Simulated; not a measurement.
**C₂H₄OS: one molecule under many settings**

How do the results and run time of C₂H₄OS respond when the settings are drawn wide?

Computed with an electronic-structure code, Gaussian basis. Level: the settings change from run to run.

### Step 1. The relaxed structure

An earlier PBE0-D4 in a triple-zeta def2 set relaxation fixed the geometry.

SMILES `C1OCS1`, 8 atoms, charge 0, spin multiplicity 1.

Atoms are counted from 1 here; the program's logs count them from 0.

Bond lengths: C1–O2 1.416 Å, C1–S4 1.828 Å, C1–H5 1.094 Å, C1–H6 1.094 Å, O2–C3 1.416 Å, C3–S4 1.828 Å, C3–H7 1.093 Å, C3–H8 1.094 Å. Angles: O2–C1–S4 94.4°, O2–C1–H5 112.1°, O2–C1–H6 112.1°, S4–C1–H5 113.6°, S4–C1–H6 113.5°, H5–C1–H6 110.3°, C1–O2–C3 99.0°, O2–C3–S4 94.4°, O2–C3–H7 112.1°, O2–C3–H8 112.1°, S4–C3–H7 113.6°, S4–C3–H8 113.5°, H7–C3–H8 110.3°, C1–S4–C3 72.2°.

As a file:

```
C    -0.46293    0.93083   -0.24225
O     0.57791    0.45434    0.59172
C     0.51585   -0.92097    0.25919
S    -0.84950   -0.71469   -0.93924
H    -0.10009    1.64651   -0.98515
H    -1.28529    1.36516    0.33319
H     1.44532   -1.27731   -0.19342
H     0.25083   -1.54108    1.12016
```

### Step 2. PBE0/STO-3G

This run has D3(BJ) with three-body dispersion.

in.yaml reads:

```yaml
crystal:
  periodic: [false, false, false]
  atoms:
    - {symbol: C, position_ang: [-0.462935, 0.930833, -0.242254]}
    - {symbol: O, position_ang: [0.577906, 0.454343, 0.591721]}
    - {symbol: C, position_ang: [0.515855, -0.920968, 0.259190]}
    - {symbol: S, position_ang: [-0.849498, -0.714691, -0.939237]}
    - {symbol: H, position_ang: [-0.100090, 1.646509, -0.985150]}
    - {symbol: H, position_ang: [-1.285292, 1.365157, 0.333188]}
    - {symbol: H, position_ang: [1.445323, -1.277306, -0.193418]}
    - {symbol: H, position_ang: [0.250830, -1.541078, 1.120160]}
basis:
  gaussian: {orbitals: STO-3G}
hamiltonian: {xc: {name: PBE0}, dispersion: d3bjatm}
output: {forces: true}
```

Launch:

```console
dft run in.yaml --threads 2 --pin off --events-out ev --progress --plain --max-ram 4352MiB
```

The log of the run, shortened:

```text
Functional definition: PBE0
  name "PBE0"
  cite "Adamo & Barone, J. Chem. Phys. 110, 6158 (1999) doi:10.1063/1.478522"
  cite "Perdew, Burke & Ernzerhof, Phys. Rev. Lett. 77, 3865 (1996) doi:10.1103/PhysRevLett.77.3865"
  parent pbe
[...]
376 factors; integrals over basis functions are off by at most 5.1e-5 eV
[...]
mean field -14838.93072575 eV, -545.3206459829 hartree, gradient 2.4e-5 eV, S^2 0.000000; 0 other end points of the search recorded, 0 dependent functions left out
[...]
reference -14838.93074000 eV, -545.3206465066 hartree; 20, 20 occupied and 8, 8 virtual orbitals, 376 factors
Total energy: -14839.06025164 eV, -545.3254059715 hartree
Atom 0 at    -0.462935     0.930833    -0.242254 Å, force    -1.312338    -0.438597    -1.271588 eV/Å
Atom 1 at     0.577906     0.454343     0.591721 Å, force     2.215060     1.805657     2.344509 eV/Å
Atom 2 at     0.515855    -0.920968     0.259190 Å, force    -0.843927    -1.324798    -1.031616 eV/Å
Atom 3 at    -0.849498    -0.714691    -0.939237 Å, force    -0.307253    -0.250717    -0.326142 eV/Å
Atom 4 at    -0.100090     1.646509    -0.985150 Å, force     0.085018     0.689171    -0.433681 eV/Å
Atom 5 at    -1.285292     1.365157     0.333188 Å, force    -0.554147     0.537649     0.272116 eV/Å
Atom 6 at     1.445323    -1.277306    -0.193418 Å, force     0.680254    -0.436974    -0.128735 eV/Å
Atom 7 at     0.250830    -1.541078     1.120160 Å, force     0.037334    -0.581391     0.575137 eV/Å
Dipole moment:    -0.071775    -0.057898    -0.073714 e Å
```

Run time: 0.4 s. Hardware: 2 threads of INTEL XEON PLATINUM 8581C at 2.10GHz, shared host.

Largest force 3.696 eV/Å, dipole 0.57 D.

### Step 3. HSE06/aug-cc-pVTZ

in.yaml, as its differences from that of step 2:

```diff
@@ -12,4 +12,4 @@
 basis:
-  gaussian: {orbitals: STO-3G}
-hamiltonian: {xc: {name: PBE0}, dispersion: d3bjatm}
+  gaussian: {orbitals: aug-cc-pVTZ}
+hamiltonian: {xc: {name: HSE06}}
 output: {forces: true}
```

The command is unchanged.

The log of the run, shortened:

```text
Functional definition: HSE06
  name "HSE06"
  cite "Heyd, Scuseria & Ernzerhof, J. Chem. Phys. 118, 8207 (2003) doi:10.1063/1.1564060"
  cite "Krukau, Vydrov, Izmaylov & Scuseria, J. Chem. Phys. 125, 224106 (2006) doi:10.1063/1.2404663"
  cite "Heyd & Scuseria, J. Chem. Phys. 120, 7274 (2004) doi:10.1063/1.1668634"
  cite "Ernzerhof & Perdew, J. Chem. Phys. 109, 3313 (1998) doi:10.1063/1.476928"
  cite "Perdew, Burke & Ernzerhof, Phys. Rev. Lett. 77, 3865 (1996) doi:10.1103/PhysRevLett.77.3865"
  parent pbe
[...]
  # The whole range is PBE's own exchange, as in plane waves. The composition of these papers is wPBEh.
[...]
1229 factors; their error is unknown
126 factors; integrals over basis functions are off by at most 1.3e-6 eV
[...]
mean field -15013.39023931 eV, -551.7319148533 hartree, gradient 4.6e-5 eV, S^2 0.000000; 0 other end points of the search recorded, 0 dependent functions left out
[...]
reference -15013.39029547 eV, -551.7319169172 hartree; 20, 20 occupied and 260, 260 virtual orbitals, 1229 factors
Total energy: -15013.39029547 eV, -551.7319169172 hartree
Atom 0 at    -0.462935     0.930833    -0.242254 Å, force    -0.022711     0.147948     0.011325 eV/Å
Atom 1 at     0.577906     0.454343     0.591721 Å, force     0.026911     0.022075     0.028995 eV/Å
Atom 2 at     0.515855    -0.920968     0.259190 Å, force     0.099893    -0.084011     0.074136 eV/Å
Atom 3 at    -0.849498    -0.714691    -0.939237 Å, force    -0.103064    -0.084618    -0.111314 eV/Å
Atom 4 at    -0.100090     1.646509    -0.985150 Å, force    -0.002768    -0.021695     0.017827 eV/Å
Atom 5 at    -1.285292     1.365157     0.333188 Å, force     0.021464    -0.015346    -0.009556 eV/Å
Atom 6 at     1.445323    -1.277306    -0.193418 Å, force    -0.022351     0.015356     0.007794 eV/Å
Atom 7 at     0.250830    -1.541078     1.120160 Å, force     0.002627     0.020292    -0.019207 eV/Å
Dipole moment:     0.014089     0.012731     0.019513 e Å
```

Run time: 6.5 s. Hardware: 2 threads of INTEL XEON PLATINUM 8581C at 2.10GHz, shared host; peak memory 0.89 GiB.

Largest force 0.174 eV/Å, dipole 0.13 D.

### Step 4. PBE-QIDH/def2-TZVP

in.yaml, as its differences from that of step 3:

```diff
@@ -12,4 +12,3 @@
 basis:
-  gaussian: {orbitals: aug-cc-pVTZ}
-hamiltonian: {xc: {name: HSE06}}
-output: {forces: true}
+  gaussian: {orbitals: def2-TZVP}
+hamiltonian: {xc: {name: PBE-QIDH}}
```

The command is unchanged.

The log of the run, shortened:

```text
Functional definition: PBE-QIDH
  name "PBE-QIDH"
  cite "Brémond, Sancho-García, Pérez-Jiménez & Adamo, J. Chem. Phys. 141, 031101 (2014) doi:10.1063/1.4890314"
  cite "Perdew, Burke & Ernzerhof, Phys. Rev. Lett. 77, 3865 (1996) doi:10.1103/PhysRevLett.77.3865"
[...]
1033 factors; integrals over basis functions are off by at most 8.6e-4 eV
[...]
mean field -15003.17551667 eV, -551.3565307201 hartree, gradient 5.0e-6 eV, S^2 0.000000; 0 other end points of the search recorded, 0 dependent functions left out
8 core orbitals not correlated: weight in the atoms' cores, before any rotation towards them, 1.000 or more for the frozen orbitals, at most 0.000 for the correlated occupied ones
reference -15003.17552686 eV, -551.3565310943 hartree; 12, 12 occupied and 134, 134 virtual orbitals, 1033 factors
second order -22.28261616 eV of doubles, -0.00000000 eV of singles
Total energy: -15010.60306558 eV, -551.6294881077 hartree
```

Run time: 2.6 s. Hardware: 2 threads of INTEL XEON PLATINUM 8581C at 2.10GHz, shared host; peak memory 0.3 GiB.

### Step 5. SPW92/def2-TZVP


in.yaml reads:

```yaml
crystal:
  periodic: [false, false, false]
  atoms:
    - {symbol: C, position_ang: [-0.504663, 0.979667, -0.212452]}
    - {symbol: O, position_ang: [0.776054, 0.511821, 0.449556]}
    - {symbol: C, position_ang: [0.174985, -0.503875, 0.316707]}
    - {symbol: S, position_ang: [-0.593870, -0.488709, -1.112889]}
    - {symbol: H, position_ang: [-0.110925, 1.676929, -0.569782]}
    - {symbol: H, position_ang: [-1.350816, 1.162706, 0.568007]}
    - {symbol: H, position_ang: [1.279028, -1.073606, -0.432444]}
    - {symbol: H, position_ang: [0.193992, -1.649593, 0.881068]}
basis:
  gaussian: {orbitals: def2-TZVP}
hamiltonian: {xc: {name: SPW92}}
accuracy: high
output: {forces: true}
```

The command is unchanged.

The log of the run, shortened:

```text
Functional definition: SPW92
  name "SPW92"
  cite "Dirac, Proc. Camb. Phil. Soc. 26, 376 (1930) doi:10.1017/S0305004100016108"
  cite "Slater, Phys. Rev. 81, 385 (1951) doi:10.1103/PhysRev.81.385"
  cite "Perdew & Wang, Phys. Rev. B 45, 13244 (1992) doi:10.1103/PhysRevB.45.13244"
[...]
2832 factors; integrals over basis functions are off by at most 4.0e-9 eV
[...]
mean field -14942.73575955 eV, -549.1354106135 hartree, gradient 3.4e-8 eV, S^2 0.000000; 0 other end points of the search recorded, 0 dependent functions left out
[...]
reference -14942.73576264 eV, -549.1354107270 hartree; 20, 20 occupied and 134, 134 virtual orbitals, 2832 factors
Total energy: -14942.73576264 eV, -549.1354107270 hartree
Atom 0 at    -0.504663     0.979667    -0.212452 Å, force    -5.873604    -6.386817     6.577554 eV/Å
Atom 1 at     0.776054     0.511821     0.449556 Å, force     2.177423    11.634523     4.184305 eV/Å
Atom 2 at     0.174985    -0.503875     0.316707 Å, force     4.172591   -18.939395     0.830205 eV/Å
Atom 3 at    -0.593870    -0.488709    -1.112889 Å, force    -4.892828     0.199782    -5.723220 eV/Å
Atom 4 at    -0.110925     1.676929    -0.569782 Å, force     4.617476    11.852435    -6.603475 eV/Å
Atom 5 at    -1.350816     1.162706     0.568007 Å, force     1.163369    -0.194393    -0.819745 eV/Å
Atom 6 at     1.279028    -1.073606    -0.432444 Å, force    -1.083487    -1.614303     1.503167 eV/Å
Atom 7 at     0.193992    -1.649593     0.881068 Å, force    -0.280940     3.448168     0.051209 eV/Å
Dipole moment:    -0.240878     0.218502     0.067511 e Å
```

Run time: 5.5 s. Hardware: 2 threads of INTEL XEON PLATINUM 8581C at 2.10GHz, shared host; peak memory 0.56 GiB.

Largest force 19.411 eV/Å, dipole 1.60 D.

### Step 6. B3LYP5/def2-TZVPP

This run has unrestricted orbitals, atoms shaken by 0.08 Å, finite nuclei, high accuracy.

in.yaml reads:

```yaml
crystal:
  periodic: [false, false, false]
  atoms:
    - {symbol: C, position_ang: [-0.604225, 1.002505, -0.139948]}
    - {symbol: O, position_ang: [0.547835, 0.497616, 0.660956]}
    - {symbol: C, position_ang: [0.394549, -0.914002, 0.333740]}
    - {symbol: S, position_ang: [-0.774523, -0.660485, -0.982919]}
    - {symbol: H, position_ang: [-0.031825, 1.644180, -1.020454]}
    - {symbol: H, position_ang: [-1.216363, 1.309015, 0.437167]}
    - {symbol: H, position_ang: [1.509472, -1.299595, -0.216605]}
    - {symbol: H, position_ang: [0.248072, -1.440447, 1.188606]}
basis:
  gaussian: {orbitals: def2-TZVPP, nuclear_model: gaussian}
magnetization: {spin_polarized: true, initial_magnetization: 0}
hamiltonian: {xc: {name: B3LYP5}}
accuracy: high
```

Launched as before.

The log of the run, shortened:

```text
Functional definition: B3LYP5
  name "B3LYP5"
  cite "Stephens, Devlin, Chabalowski & Frisch, J. Phys. Chem. 98, 11623 (1994) doi:10.1021/j100096a001"
  cite "Becke, Phys. Rev. A 38, 3098 (1988) doi:10.1103/PhysRevA.38.3098"
  cite "Lee, Yang & Parr, Phys. Rev. B 37, 785 (1988) doi:10.1103/PhysRevB.37.785"
  cite "Vosko, Wilk & Nusair, Can. J. Phys. 58, 1200 (1980) doi:10.1139/p80-159"
[...]
3359 factors; integrals over basis functions are off by at most 3.7e-9 eV
[...]
mean field -15016.36687815 eV, -551.8413043129 hartree, gradient 1.8e-8 eV, S^2 0.000000; 0 other end points of the search recorded, 0 dependent functions left out
reference -15016.36691613 eV, -551.8413057088 hartree; 20, 20 occupied and 171, 171 virtual orbitals, 3359 factors
Total energy: -15016.36691613 eV, -551.8413057088 hartree
```

Run time: 13 s. Hardware: 2 threads of INTEL XEON PLATINUM 8581C at 2.10GHz, shared host; peak memory 1.2 GiB.

⟨S²⟩ 0.000.

### Step 7. r2SCAN0/aug-cc-pVDZ

This run has charge +1, multiplicity 2, D3(BJ) dispersion.

in.yaml reads:

```yaml
crystal:
  periodic: [false, false, false]
  atoms:
    - {symbol: C, position_ang: [-0.462935, 0.930833, -0.242254]}
    - {symbol: O, position_ang: [0.577906, 0.454343, 0.591721]}
    - {symbol: C, position_ang: [0.515855, -0.920968, 0.259190]}
    - {symbol: S, position_ang: [-0.849498, -0.714691, -0.939237]}
    - {symbol: H, position_ang: [-0.100090, 1.646509, -0.985150]}
    - {symbol: H, position_ang: [-1.285292, 1.365157, 0.333188]}
    - {symbol: H, position_ang: [1.445323, -1.277306, -0.193418]}
    - {symbol: H, position_ang: [0.250830, -1.541078, 1.120160]}
basis:
  gaussian: {orbitals: aug-cc-pVDZ}
total_charge: 1
magnetization: {spin_polarized: true, initial_magnetization: 1}
hamiltonian: {xc: {name: r2SCAN0}, dispersion: d3bj}
```

Launched as before.

The log of the run, shortened:

```text
Warning: the engine holds no damping parameters fitted to this dispersion correction and functional, so the run takes those fitted to r2scan0 beside the three-body term, which d3bj leaves out (hamiltonian.dispersion, under Limitations)
Functional definition: r2SCAN0
  name "r2SCAN0"
  cite "Bursch, Neugebauer, Ehlert & Grimme, J. Chem. Phys. 156, 134105 (2022) doi:10.1063/5.0086040"
  cite "Furness, Kaplan, Ning, Perdew & Sun, J. Phys. Chem. Lett. 11, 8208 (2020) doi:10.1021/acs.jpclett.0c02405"
  cite "Furness, Kaplan, Ning, Perdew & Sun, J. Phys. Chem. Lett. 11, 9248 (2020) doi:10.1021/acs.jpclett.0c03077"
  parent r2scan
[...]
1265 factors; their error is unknown
[...]
mean field -15008.15081932 eV, -551.5393697200 hartree, gradient 3.0e-5 eV, S^2 0.757061; 2 other end points of the search recorded, 0 dependent functions left out
reference -15008.15083608 eV, -551.5393703358 hartree; 20, 19 occupied and 112, 113 virtual orbitals, 1265 factors
Total energy: -15008.19574663 eV, -551.5410207681 hartree
```

It took 6 s on 2 threads of INTEL XEON PLATINUM 8581C at 2.10GHz, shared host; peak memory 0.45 GiB.

⟨S²⟩ 0.757.

### Step 8. BHLYP/def2-SVP

This run has charge +1, multiplicity 2.

in.yaml, as its differences from that of step 7:

```diff
@@ -12,5 +12,5 @@
 basis:
-  gaussian: {orbitals: aug-cc-pVDZ}
+  gaussian: {orbitals: def2-SVP}
 total_charge: 1
 magnetization: {spin_polarized: true, initial_magnetization: 1}
-hamiltonian: {xc: {name: r2SCAN0}, dispersion: d3bj}
+hamiltonian: {xc: {name: BHLYP}}
```

Launched as before.

The log of the run:

```text
Functional definition: BHLYP
  name "BHLYP"
  cite "Becke, J. Chem. Phys. 98, 1372 (1993) doi:10.1063/1.464304"
  cite "Becke, Phys. Rev. A 38, 3098 (1988) doi:10.1103/PhysRevA.38.3098"
  cite "Lee, Yang & Parr, Phys. Rev. B 37, 785 (1988) doi:10.1103/PhysRevB.37.785"
  parameter a = 0.5
  exchange = (1 - a)*b88_x + a*exact_x
  correlation = lyp_c
788 factors; integrals over basis functions are off by at most 1.0e-3 eV
mean field evaluation 1: about -14994.0457 eV, gradient 4.2e1 eV
mean field evaluation 2: about -14976.5262 eV, gradient 7.4e1 eV
mean field evaluation 4: about -15001.7936 eV, gradient 4.1e0 eV
mean field evaluation 8: about -15001.9013 eV, gradient 4.3e-1 eV
mean field evaluation 16: about -15001.9054 eV, gradient 2.0e-4 eV
mean field -15001.90542761 eV, -551.3098558078 hartree, gradient 4.0e-5 eV, S^2 0.755939; 0 other end points of the search recorded, 0 dependent functions left out
reference -15001.90555170 eV, -551.3098603682 hartree; 20, 19 occupied and 60, 61 virtual orbitals, 788 factors
Total energy: -15001.90555170 eV, -551.3098603682 hartree
```

Wall time 1.4 s (2 threads of INTEL XEON PLATINUM 8581C at 2.10GHz, shared host).

⟨S²⟩ 0.756.

### Step 9. wB97/def2-SVPD

Options: atoms shaken by 0.03 Å, a grid of angular degree 11.

in.yaml reads:

```yaml
crystal:
  periodic: [false, false, false]
  atoms:
    - {symbol: C, position_ang: [-0.455508, 0.915408, -0.288785]}
    - {symbol: O, position_ang: [0.542014, 0.392335, 0.632180]}
    - {symbol: C, position_ang: [0.544406, -0.951853, 0.191405]}
    - {symbol: S, position_ang: [-0.820951, -0.695628, -0.951978]}
    - {symbol: H, position_ang: [-0.091291, 1.636101, -0.951101]}
    - {symbol: H, position_ang: [-1.293694, 1.372495, 0.367118]}
    - {symbol: H, position_ang: [1.422273, -1.272072, -0.120525]}
    - {symbol: H, position_ang: [0.253845, -1.528662, 1.123065]}
basis:
  gaussian: {orbitals: def2-SVPD, final_grid: {core_spheres: 5, valence_spheres: 4, degree: 11}}
hamiltonian: {xc: {name: wB97}}
```

The command is unchanged.

The log of the run, shortened:

```text
Functional definition: wB97
  name "wB97"
  cite "Chai & Head-Gordon, J. Chem. Phys. 128, 084106 (2008) doi:10.1063/1.2834918"
  cite "Becke, J. Chem. Phys. 107, 8554 (1997) doi:10.1063/1.475007"
[...]
  # The coefficients of nought are those of the uniform gas.
[...]
      + integral(e_c_pw_opposite_spin*poly(b97_u_opposite, 1, cos1, cos2, cos3, cos4))
1049 factors; their error is unknown
506 factors; integrals over basis functions are off by at most 3.8e-5 eV
[...]
mean field -15012.73868144 eV, -551.7079705432 hartree, gradient 2.7e-5 eV, S^2 0.000000; 0 other end points of the search recorded, 0 dependent functions left out
reference -15012.73866504 eV, -551.7079699404 hartree; 20, 20 occupied and 102, 102 virtual orbitals, 1049 factors
Total energy: -15012.73866504 eV, -551.7079699404 hartree
```

Wall time 0.95 s (2 threads of INTEL XEON PLATINUM 8581C at 2.10GHz, shared host).

### Step 10. B3LYP/def2-mTZVP

Options: a grid of angular degree 47, D3(BJ) dispersion.

in.yaml reads:

```yaml
crystal:
  periodic: [false, false, false]
  atoms:
    - {symbol: C, position_ang: [-0.462935, 0.930833, -0.242254]}
    - {symbol: O, position_ang: [0.577906, 0.454343, 0.591721]}
    - {symbol: C, position_ang: [0.515855, -0.920968, 0.259190]}
    - {symbol: S, position_ang: [-0.849498, -0.714691, -0.939237]}
    - {symbol: H, position_ang: [-0.100090, 1.646509, -0.985150]}
    - {symbol: H, position_ang: [-1.285292, 1.365157, 0.333188]}
    - {symbol: H, position_ang: [1.445323, -1.277306, -0.193418]}
    - {symbol: H, position_ang: [0.250830, -1.541078, 1.120160]}
basis:
  gaussian: {orbitals: def2-mTZVP, final_grid: {core_spheres: 20, valence_spheres: 16, degree: 47}}
hamiltonian: {xc: {name: B3LYP}, dispersion: d3bj}
output: {forces: true}
```

The command is unchanged.

The log of the run, shortened:

```text
Functional definition: B3LYP
  name "B3LYP"
  cite "Stephens, Devlin, Chabalowski & Frisch, J. Phys. Chem. 98, 11623 (1994) doi:10.1021/j100096a001"
  cite "Becke, Phys. Rev. A 38, 3098 (1988) doi:10.1103/PhysRevA.38.3098"
  cite "Lee, Yang & Parr, Phys. Rev. B 37, 785 (1988) doi:10.1103/PhysRevB.37.785"
  cite "Vosko, Wilk & Nusair, Can. J. Phys. 58, 1200 (1980) doi:10.1139/p80-159"
[...]
900 factors; integrals over basis functions are off by at most 1.0e-3 eV
[...]
mean field -15022.15508295 eV, -552.0540169158 hartree, gradient 2.3e-5 eV, S^2 0.000000; 0 other end points of the search recorded, 0 dependent functions left out
[...]
reference -15022.15531678 eV, -552.0540255091 hartree; 20, 20 occupied and 76, 76 virtual orbitals, 900 factors
Total energy: -15022.42623677 eV, -552.0639816349 hartree
Atom 0 at    -0.462935     0.930833    -0.242254 Å, force    -0.227777     0.708257    -0.054309 eV/Å
Atom 1 at     0.577906     0.454343     0.591721 Å, force     0.327986     0.267372     0.347176 eV/Å
Atom 2 at     0.515855    -0.920968     0.259190 Å, force     0.431297    -0.538665     0.283342 eV/Å
Atom 3 at    -0.849498    -0.714691    -0.939237 Å, force    -0.572287    -0.469999    -0.618604 eV/Å
Atom 4 at    -0.100090     1.646509    -0.985150 Å, force    -0.027417    -0.010179     0.060008 eV/Å
Atom 5 at    -1.285292     1.365157     0.333188 Å, force     0.056519     0.010216    -0.034347 eV/Å
Atom 6 at     1.445323    -1.277306    -0.193418 Å, force    -0.036746     0.007470     0.055229 eV/Å
Atom 7 at     0.250830    -1.541078     1.120160 Å, force     0.048426     0.025529    -0.038494 eV/Å
Dipole moment:     0.001027     0.002011     0.005423 e Å
```

It took 1.9 s on 2 threads of INTEL XEON PLATINUM 8581C at 2.10GHz, shared host.

Largest force 0.965 eV/Å, dipole 0.03 D.

### Step 11. All runs side by side

| level | charge | multiplicity | geometry | functions | energy (eV) | time |
| --- | --- | --- | --- | --- | --- | --- |
| PBE0/STO-3G | 0 | 1 | relaxed | 28 | -14839.060 | 0.4 s |
| HSE06/aug-cc-pVTZ | 0 | 1 | relaxed | 280 | -15013.390 | 6.5 s |
| PBE-QIDH/def2-TZVP | 0 | 1 | relaxed | 154 | -15010.603 | 2.6 s |
| SPW92/def2-TZVP | 0 | 1 | shaken | 154 | -14942.736 | 5.5 s |
| B3LYP5/def2-TZVPP | 0 | 1 | shaken | 191 | -15016.367 | 13 s |
| r2SCAN0/aug-cc-pVDZ | 1 | 2 | relaxed | 132 | -15008.196 | 6 s |
| BHLYP/def2-SVP | 1 | 2 | relaxed | 80 | -15001.906 | 1.4 s |
| wB97/def2-SVPD | 0 | 1 | shaken | 122 | -15012.739 | 0.95 s |
| B3LYP/def2-mTZVP | 0 | 1 | relaxed | 96 | -15022.426 | 1.9 s |

### Step 12. Outcome

| quantity | value |
| --- | --- |
| runs | 9 |
| quickest | PBE0/STO-3G, 0.4 s |
| slowest | B3LYP5/def2-TZVPP, 13 s |
| spread of total energies, same state and geometry | 183.4 eV |
| dipole, same state and geometry | 0.03 to 0.57 D |

Run time spans a factor of 31, from PBE0/STO-3G to B3LYP5/def2-TZVPP. The jobs differ in tasks and options as well as level. The totals spread over 183 eV; they can't be compared across methods or bases. At the PBE0-D4/def2-TZVP geometry and in the same state, runs without warnings or point charges leave forces up to 3.70 eV/Å (PBE0/STO-3G), against 19.4 eV/Å where the atoms were moved.

Hardware used for the timed runs behind this: 2 threads of Intel Xeon Platinum 8581C. The machines were shared, and the program was a development build.
